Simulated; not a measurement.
# LiC+ (triplet): one geometry, many settings at distance C1–Li2 = 2.095 Å

Aim: run LiC+ (triplet) at one geometry under a spread of methods and options, and see what each costs and gives.

Method: the settings change from run to run; program: unnamed code, Gaussian basis.

39 further runs of the same task are left out: 19 for a known fault of the program, 15 that didn't finish, 5 set aside as unsound or not needed.

## (1) The system

The geometry derives from a PBE0/def2-TZVP stationary point (not a proven minimum). One bond is set to the value named and the two fragments are kept rigid.

2 atoms, charge 1, spin multiplicity 3.

Atoms are counted from 1 here; the program's logs count them from 0.

Bond lengths: C1–Li2 2.095 Å.

## (2) BCCD on ROHF/x2c-TZVPPall

The input, in.yaml:

```yaml
crystal:
  periodic: [false, false, false]
  atoms:
    - {symbol: C, position_ang: [0.000000, 0.000000, 0.000000]}
    - {symbol: Li, position_ang: [0.000000, 0.000000, 2.095000]}
basis:
  gaussian: {orbitals: x2c-TZVPPall}
total_charge: 1
magnetization: {spin_polarized: false, initial_magnetization: 2}
correlation: {method: bccd, electrons: outside_noble_gas}
```

Launch:

```bash
dft run in.yaml --threads 1 --pin off --events-out ev --progress --plain --max-ram 2393MiB
```

Log, cut to the lines that bear on the results:

```text
Functional definition: HF
  name "HF"
  cite "Fock, Z. Phys. 61, 126 (1930) doi:10.1007/BF01340294"
  parent pbe
[...]
338 factors; integrals over basis functions are off by at most 1.3e-3 eV
[...]
mean field -1223.29588705 eV, -44.9552946695 hartree, gradient 1.0e-6 eV, S^2 2.000000; 9 other end points of the search recorded, 0 dependent functions left out
[...]
determinant -1223.29588705 eV, -44.9552946695 hartree, with singles and doubles -1225.77048419 eV, -45.0462344370 hartree
determinant -1222.57022701 eV, -44.9286271548 hartree, with singles and doubles -1225.15716890 eV, -45.0236955159 hartree
2 core orbitals not correlated: weight in the atoms' cores, before any rotation towards them, 1.000 or more for the frozen orbitals, at most 0.000 for the correlated occupied ones
reference -1223.29588705 eV, -44.9552946695 hartree; 3, 1 occupied and 45, 47 virtual orbitals, 338 factors
second order -1.79847496 eV of doubles, -0.07993878 eV of singles
cycle   1  -2.41783395 eV  change   -2.0e-1 eV  update   1.5e-2
[...]
cycle  10  -2.42548454 eV  change   -2.9e-7 eV  update   2.1e-6
Total energy: -1225.72137160 eV, -45.0444295824 hartree
Relativity: scalar
```

Wall time 1 s (1 thread of Arm Neoverse V2, shared host).

From the report: correlation -2.4255 eV; largest double amplitude 0.09.

## (3) NEVPT2(4,5)/cc-pVDZ

The input, in.yaml:

```yaml
crystal:
  periodic: [false, false, false]
  atoms:
    - {symbol: C, position_ang: [0.000000, 0.000000, 0.000000]}
    - {symbol: Li, position_ang: [0.000000, 0.000000, 2.095000]}
basis:
  gaussian: {orbitals: cc-pVDZ}
total_charge: 1
magnetization: {spin_polarized: false, initial_magnetization: 2}
correlation: {method: sc_nevpt2, electrons: all, active_space: {window: {electrons: 4, orbitals: 5}, states: [{multiplicity: 3, weights: [0.5, 1]}]}}
accuracy: high
```

Launched as before.

Log, cut to the lines that bear on the results:

```text
Functional definition: HF
  name "HF"
  cite "Fock, Z. Phys. 61, 126 (1930) doi:10.1007/BF01340294"
  parent pbe
[...]
531 factors; integrals over basis functions are off by at most 3.4e-9 eV
[...]
mean field -1222.63317088 eV, -44.9309402994 hartree, gradient 1.9e-8 eV, S^2 2.000000; 8 other end points of the search recorded, 0 dependent functions left out
reference -1222.63317088 eV, -44.9309402994 hartree; 5, 3 occupied and 23, 25 virtual orbitals, 531 factors
state -1223.32283883 eV, -44.9562851290 hartree
state -1223.25578369 eV, -44.9538208980 hartree
state -1223.32283883 eV, -44.9562851290 hartree; corrected -1224.39048712 eV, -44.9955204800 hartree
state -1223.25578369 eV, -44.9538208980 hartree; corrected -1224.39925772 eV, -44.9958427936 hartree
an earlier search ended where averaged states of different weights were degenerate, so these states were given the mean of their weights and the orbitals were optimised with it; in the result, neighbours among these states lie up to 6.7e-2 eV apart
Total energy: -1224.39487242 eV, -44.9956816368 hartree
```

Run time: 1.5 s. Hardware: 1 thread of Arm Neoverse V2, shared host.

From the report: 48 determinants; active occupations (of the averaged states) 1.96, 1.00, 0.52, 0.52, 0.01.

## (4) CCSD(T) on ROHF/6-31G

The input, in.yaml:

```yaml
crystal:
  periodic: [false, false, false]
  atoms:
    - {symbol: C, position_ang: [0.000000, 0.000000, 0.000000]}
    - {symbol: Li, position_ang: [0.000000, 0.000000, 2.095000]}
basis:
  gaussian: {orbitals: 6-31G}
total_charge: 1
magnetization: {spin_polarized: false, initial_magnetization: 2}
correlation: {method: ccsd_t, electrons: valence}
output: {forces: true}
```

Same command.

Log, cut to the lines that bear on the results:

```text
Functional definition: HF
  name "HF"
  cite "Fock, Z. Phys. 61, 126 (1930) doi:10.1007/BF01340294"
  parent pbe
[...]
253 factors; integrals over basis functions are off by at most 8.3e-5 eV
[...]
mean field -1222.50870458 eV, -44.9263662471 hartree, gradient 5.1e-6 eV, S^2 2.000000; 8 other end points of the search recorded, 0 dependent functions left out
[...]
determinant -1222.50870458 eV, -44.9263662471 hartree, with singles and doubles -1223.55772319 eV, -44.9649169702 hartree
determinant -1221.81250565 eV, -44.9007814083 hartree, with singles and doubles -1222.90911503 eV, -44.9410810599 hartree
1 core orbitals not correlated: weight in the atoms' cores, before any rotation towards them, 1.000 or more for the frozen orbitals, at most 0.000 for the correlated occupied ones
reference -1222.50870458 eV, -44.9263662471 hartree; 4, 2 occupied and 13, 15 virtual orbitals, 253 factors
second order -0.66721657 eV of doubles, -0.01706039 eV of singles
cycle   1  -1.05189234 eV  change   -4.0e-2 eV  update   1.5e-2
[...]
cycle  11  -1.06253431 eV  change    4.6e-8 eV  update   2.0e-7
perturbative correction -0.01121539 eV, -0.0004121579 hartree
[...]
Total energy: -1223.58245428 eV, -44.9658258208 hartree
Atom 0 at     0.000000     0.000000     0.000000 Å, force     0.000000    -0.000000    -0.891548 eV/Å
Atom 1 at     0.000000     0.000000     2.095000 Å, force    -0.000000    -0.000000     0.891548 eV/Å
Dipole moment:     0.000000     0.000000     1.115305 e Å
```

Run time: 0.45 s. Hardware: 1 thread of Arm Neoverse V2, shared host.

From the report: correlation -1.0737 eV; T1 0.011; largest double amplitude 0.09.

## (5) CCSD(T)/pcseg-2

The input, in.yaml:

```yaml
crystal:
  periodic: [false, false, false]
  atoms:
    - {symbol: C, position_ang: [0.000000, 0.000000, 0.000000]}
    - {symbol: Li, position_ang: [0.000000, 0.000000, 2.095000]}
basis:
  gaussian: {orbitals: pcseg-2}
total_charge: 1
magnetization: {spin_polarized: false, initial_magnetization: 2}
hamiltonian: {xc: {name: B3LYP}}
correlation: {method: ccsd_t, electrons: all, diis_vectors: 2}
output: {forces: true}
```

Launched as before.

Log, cut to the lines that bear on the results:

```text
Functional definition: B3LYP
  name "B3LYP"
  cite "Stephens, Devlin, Chabalowski & Frisch, J. Phys. Chem. 98, 11623 (1994) doi:10.1021/j100096a001"
  cite "Becke, Phys. Rev. A 38, 3098 (1988) doi:10.1103/PhysRevA.38.3098"
  cite "Lee, Yang & Parr, Phys. Rev. B 37, 785 (1988) doi:10.1103/PhysRevB.37.785"
  cite "Vosko, Wilk & Nusair, Can. J. Phys. 58, 1200 (1980) doi:10.1139/p80-159"
[...]
336 factors; integrals over basis functions are off by at most 1.2e-3 eV
[...]
mean field -1228.86033937 eV, -45.1597845202 hartree, gradient 1.7e-6 eV, S^2 2.000000; 2 other end points of the search recorded, 0 dependent functions left out
[...]
reference -1222.65836089 eV, -44.9318660150 hartree; 5, 3 occupied and 40, 42 virtual orbitals, 336 factors
second order -2.19336165 eV of doubles, -0.14756951 eV of singles
cycle   1  -2.72491196 eV  change   -3.8e-1 eV  update   4.3e-2
[...]
cycle  16  -2.89151479 eV  change   -1.3e-7 eV  update   2.2e-7
perturbative correction -0.05685140 eV, -0.0020892506 hartree
[...]
Total energy: -1225.60672708 eV, -45.0402164740 hartree
Atom 0 at     0.000000     0.000000     0.000000 Å, force     0.000000    -0.000000    -0.529803 eV/Å
Atom 1 at     0.000000     0.000000     2.095000 Å, force     0.000000     0.000000     0.529803 eV/Å
Dipole moment:    -0.000000    -0.000000     1.111131 e Å
```

It took 3.6 s on 1 thread of Arm Neoverse V2, shared host.

From the report: correlation -2.9484 eV; T1 0.015; largest double amplitude 0.09. The orbitals are Kohn-Sham ones, so correlation energy and T1 don't compare with those on Hartree-Fock orbitals.

## (6) HF/aug-cc-pVDZ

The input, in.yaml:

```yaml
crystal:
  periodic: [false, false, false]
  atoms:
    - {symbol: C, position_ang: [0.000000, 0.000000, 0.000000]}
    - {symbol: Li, position_ang: [0.000000, 0.000000, 2.095000]}
basis:
  gaussian: {orbitals: aug-cc-pVDZ}
total_charge: 1
magnetization: {spin_polarized: true, initial_magnetization: 2}
hamiltonian: {xc: hf}
scf: {lower_state_search: full}
output: {orbitals: {seedname: orbitals}}
```

The command is unchanged.

Log:

```text
Functional definition: HF
  name "HF"
  cite "Fock, Z. Phys. 61, 126 (1930) doi:10.1007/BF01340294"
  parent pbe
  exchange = exact_x
  correlation = 0
474 factors; their error is unknown
mean field evaluation 1: about -1222.3075 eV, gradient 8.3e0 eV
mean field evaluation 2: about -1222.7459 eV, gradient 1.5e0 eV
mean field evaluation 4: about -1222.7763 eV, gradient 2.6e-1 eV
mean field evaluation 8: about -1222.8004 eV, gradient 2.5e-4 eV
mean field evaluation 16: about -1220.9963 eV, gradient 1.3e1 eV
mean field evaluation 32: about -1222.1107 eV, gradient 1.8e0 eV
mean field evaluation 64: about -1222.7357 eV, gradient 1.4e0 eV
mean field -1222.80035681 eV, -44.9370842690 hartree, gradient 2.0e-5 eV, S^2 2.007804; 5 other end points of the search recorded, 0 dependent functions left out
reference -1222.80035681 eV, -44.9370842690 hartree; 5, 3 occupied and 41, 43 virtual orbitals, 474 factors
Total energy: -1222.80035681 eV, -44.9370842690 hartree
```

Run time: 0.3 s. Hardware: 1 thread of Arm Neoverse V2, shared host.

From the report: ⟨S²⟩ of the determinant 2.008 (pure triplet: 2.00).

## (7) CCSD(T) on UHF/def2-mTZVP

The input, in.yaml:

```yaml
crystal:
  periodic: [false, false, false]
  atoms:
    - {symbol: C, position_ang: [0.000000, 0.000000, 0.000000]}
    - {symbol: Li, position_ang: [0.000000, 0.000000, 2.095000]}
basis:
  gaussian: {orbitals: def2-mTZVP, fitting: {mean_field: def2-universal-jkfit}}
total_charge: 1
magnetization: {spin_polarized: true, initial_magnetization: 2}
hamiltonian: {pseudopotentials: {relativity: none}}
correlation: {method: ccsd_t, electrons: valence}
output: {forces: true}
```

The command is unchanged.

Log, cut to the lines that bear on the results:

```text
Functional definition: HF
  name "HF"
  cite "Fock, Z. Phys. 61, 126 (1930) doi:10.1007/BF01340294"
  parent pbe
[...]
126 factors; integrals over basis functions are off by at most 1.2e0 eV
[...]
mean field -1222.91178738 eV, -44.9411792669 hartree, gradient 2.2e-6 eV, S^2 2.005812; 8 other end points of the search recorded, 0 dependent functions left out
determinant -1222.91178738 eV, -44.9411792669 hartree, with singles and doubles -1225.29282541 eV, -45.0286808005 hartree
determinant -1222.27549694 eV, -44.9177960246 hartree, with singles and doubles -1224.64944067 eV, -45.0050368474 hartree
1 core orbitals not correlated: weight in the atoms' cores, before any rotation towards them, 1.000 or more for the frozen orbitals, at most 0.000 for the correlated occupied ones
reference -1222.91178738 eV, -44.9411792669 hartree; 4, 2 occupied and 22, 24 virtual orbitals, 126 factors
second order -1.81722586 eV of doubles, -0.00000000 eV of singles
cycle   1  -2.37734127 eV  change   -1.3e-1 eV  update   1.3e-2
[...]
cycle  11  -2.38941755 eV  change   -3.0e-8 eV  update   3.2e-7
perturbative correction -0.03185124 eV, -0.0011705115 hartree
[...]
Total energy: -1225.33305617 eV, -45.0301592538 hartree
Atom 0 at     0.000000     0.000000     0.000000 Å, force     0.000000     0.000000    -0.620204 eV/Å
Atom 1 at     0.000000     0.000000     2.095000 Å, force    -0.000000    -0.000000     0.620204 eV/Å
Dipole moment:    -0.000000     0.000000     1.128029 e Å
```

It took 0.54 s on 1 thread of Arm Neoverse V2, shared host.

From the report: ⟨S²⟩ of the determinant 2.006 (pure triplet: 2.00); correlation -2.4213 eV; T1 0.010; largest double amplitude 0.10.

## (8) CASSCF(4,4)/cc-pVDZ

The input, in.yaml:

```yaml
crystal:
  periodic: [false, false, false]
  atoms:
    - {symbol: C, position_ang: [0.000000, 0.000000, 0.000000]}
    - {symbol: Li, position_ang: [0.000000, 0.000000, 2.095000]}
basis:
  gaussian: {orbitals: cc-pVDZ}
total_charge: 1
magnetization: {spin_polarized: false, initial_magnetization: 2}
correlation: {active_space: {window: {electrons: 4, orbitals: 4}}}
output: {forces: true}
```

The command is unchanged.

Log, cut to the lines that bear on the results:

```text
Functional definition: HF
  name "HF"
  cite "Fock, Z. Phys. 61, 126 (1930) doi:10.1007/BF01340294"
  parent pbe
[...]
263 factors; integrals over basis functions are off by at most 2.8e-4 eV
[...]
mean field -1222.63315953 eV, -44.9309398823 hartree, gradient 2.2e-6 eV, S^2 2.000000; 8 other end points of the search recorded, 0 dependent functions left out
reference -1222.63315953 eV, -44.9309398823 hartree; 5, 3 occupied and 23, 25 virtual orbitals, 263 factors
state -1223.10865795 eV, -44.9484141269 hartree
[...]
Total energy: -1223.10865795 eV, -44.9484141269 hartree
Atom 0 at     0.000000     0.000000     0.000000 Å, force     0.000000     0.000000    -0.831478 eV/Å
Atom 1 at     0.000000     0.000000     2.095000 Å, force    -0.000000    -0.000000     0.831478 eV/Å
Dipole moment:     0.000000     0.000000     1.122106 e Å
```

Run time: 0.39 s. Hardware: 1 thread of Arm Neoverse V2, shared host.

From the report: 36 determinants; active occupations 1.96, 1.00, 1.00, 0.04.

## (9) CCSD on UHF/cc-pVTZ-DK

The input, in.yaml:

```yaml
crystal:
  periodic: [false, false, false]
  atoms:
    - {symbol: C, position_ang: [0.000000, 0.000000, 0.000000]}
    - {symbol: Li, position_ang: [0.000000, 0.000000, 2.095000]}
basis:
  gaussian: {orbitals: cc-pVTZ-DK, fitting: {mean_field: def2-universal-jkfit}}
total_charge: 1
magnetization: {spin_polarized: true, initial_magnetization: 2}
correlation: {method: ccsd, electrons: valence}
output: {forces: true}
```

Same command.

Log, cut to the lines that bear on the results:

```text
Functional definition: HF
  name "HF"
  cite "Fock, Z. Phys. 61, 126 (1930) doi:10.1007/BF01340294"
  parent pbe
[...]
126 factors; integrals over basis functions are off by at most 3.5e-1 eV
[...]
mean field -1223.41021226 eV, -44.9594960434 hartree, gradient 1.8e-6 eV, S^2 2.008247; 8 other end points of the search recorded, 0 dependent functions left out
determinant -1223.41021226 eV, -44.9594960434 hartree, with singles and doubles -1226.17836766 eV, -45.0612238779 hartree
determinant -1222.75592522 eV, -44.9354514381 hartree, with singles and doubles -1225.54202704 eV, -45.0378387914 hartree
1 core orbitals not correlated: weight in the atoms' cores, before any rotation towards them, 1.000 or more for the frozen orbitals, at most 0.000 for the correlated occupied ones
reference -1223.41021226 eV, -44.9594960434 hartree; 4, 2 occupied and 55, 57 virtual orbitals, 126 factors
second order -2.12261879 eV of doubles, -0.00000000 eV of singles
cycle   1  -2.71424940 eV  change   -2.3e-1 eV  update   1.5e-2
[...]
cycle  12  -2.72399992 eV  change   -1.5e-7 eV  update   1.7e-7
[...]
Total energy: -1226.13421218 eV, -45.0596011942 hartree
Relativity: scalar
Atom 0 at     0.000000     0.000000     0.000000 Å, force     0.000000     0.000000    -0.573526 eV/Å
Atom 1 at     0.000000     0.000000     2.095000 Å, force    -0.000000    -0.000000     0.573526 eV/Å
Dipole moment:     0.000000     0.000000     1.108217 e Å
```

It took 2.1 s on 1 thread of Arm Neoverse V2, shared host.

From the report: ⟨S²⟩ of the determinant 2.008 (pure triplet: 2.00); correlation -2.7240 eV; T1 0.011; largest double amplitude 0.09.

## (10) BCCD/cc-pVDZ

The input, in.yaml:

```yaml
crystal:
  periodic: [false, false, false]
  atoms:
    - {symbol: C, position_ang: [0.000000, 0.000000, 0.000000]}
    - {symbol: Li, position_ang: [0.000000, 0.000000, 2.095000]}
basis:
  gaussian: {orbitals: cc-pVDZ}
total_charge: 1
magnetization: {spin_polarized: false, initial_magnetization: 2}
hamiltonian: {xc: {name: r2SCAN}, pseudopotentials: {relativity: none}}
correlation: {method: bccd, electrons: valence}
output: {forces: true}
```

Same command.

Log, cut to the lines that bear on the results:

```text
Functional definition: r2SCAN
  name "r2SCAN"
  cite "Furness, Kaplan, Ning, Perdew & Sun, J. Phys. Chem. Lett. 11, 8208 (2020) doi:10.1021/acs.jpclett.0c02405"
  cite "Furness, Kaplan, Ning, Perdew & Sun, J. Phys. Chem. Lett. 11, 9248 (2020) doi:10.1021/acs.jpclett.0c03077"
  parent r2scan
[...]
263 factors; integrals over basis functions are off by at most 2.8e-4 eV
[...]
mean field -1227.68154045 eV, -45.1164644592 hartree, gradient 1.5e-6 eV, S^2 2.000000; 4 other end points of the search recorded, 0 dependent functions left out
[...]
1 core orbitals not correlated: weight in the atoms' cores, before any rotation towards them, 1.000 or more for the frozen orbitals, at most 0.000 for the correlated occupied ones
reference -1222.59660872 eV, -44.9295966648 hartree; 4, 2 occupied and 23, 25 virtual orbitals, 263 factors
second order -1.44257982 eV of doubles, -0.09053246 eV of singles
cycle   1  -1.91684510 eV  change   -3.8e-1 eV  update   4.6e-2
[...]
cycle  13  -2.09638192 eV  change    3.2e-7 eV  update   1.2e-7
[...]
Total energy: -1224.69299064 eV, -45.0066372792 hartree
Atom 0 at     0.000000     0.000000     0.000000 Å, force    -0.000000     0.000000    -0.887322 eV/Å
Atom 1 at     0.000000     0.000000     2.095000 Å, force    -0.000000     0.000000     0.887322 eV/Å
Dipole moment:     0.000000    -0.000000     1.135889 e Å
```

Run time: 3.5 s. Hardware: 1 thread of Arm Neoverse V2, shared host.

From the report: correlation -2.0964 eV; largest double amplitude 0.09.

## (11) The runs in one table

| level | correlated | functions | energy (eV) | time |
| --- | --- | --- | --- | --- |
| BCCD on ROHF/x2c-TZVPPall | outside noble gas | 50 | -1225.7214 | 1 s |
| NEVPT2(4,5)/cc-pVDZ (mean of several states) | all | 28 | -1224.3949 | 1.5 s |
| CCSD(T) on ROHF/6-31G | valence | 18 | -1223.5825 | 0.45 s |
| CCSD(T)/pcseg-2 (on B3LYP orbitals) | all | 45 | -1225.6067 | 3.6 s |
| HF/aug-cc-pVDZ |  | 46 | -1222.8004 | 0.3 s |
| CCSD(T) on UHF/def2-mTZVP | valence | 27 | -1225.3331 | 0.54 s |
| CASSCF(4,4)/cc-pVDZ |  | 28 | -1223.1087 | 0.39 s |
| CCSD on UHF/cc-pVTZ-DK | valence | 60 | -1226.1342 | 2.1 s |
| BCCD/cc-pVDZ (on r2SCAN orbitals) | valence | 28 | -1224.6930 | 3.5 s |

## (12) Results

```
quantity                                       value
    runs                                           9
quickest                       HF/aug-cc-pVDZ, 0.3 s
 slowest  CCSD(T)/pcseg-2 (on B3LYP orbitals), 3.6 s
```

Total energies in different bases, with other cores or another treatment of relativity can't be set against each other. CCSD(T)/pcseg-2 (on B3LYP orbitals) took 12 times as long as HF/aug-cc-pVDZ; the jobs differ in more than the method.
